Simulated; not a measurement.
Q: Ir (fcc (Cu type), Fm-3m) is relaxed with plane-wave PAW r²SCAN+D4. What lattice parameters of the conventional cell result?

A: a = 3.836 Å.

Measured, for comparison: a (Å) 3.831 [static lattice; 0 K; as given in Daniel Mejia-Rodriguez, S. B. Trickey, Physical review. B. (2018), arXiv:1807.09216] against 3.836. The calculation is for a static lattice.

The r²SCAN+D4 relaxation kept the symmetry of its start. The run is not spin-polarised. The pairwise dispersion correction was not fitted to metals. Scalar-relativistic: spin–orbit coupling is off unless named, which matters more the heavier the elements.

Potentials: the earlier of the program's two PAW sets. The files were generated under PBE; for other functionals the program regenerates the frozen cores, and for LDA and PBEsol the local potential too.
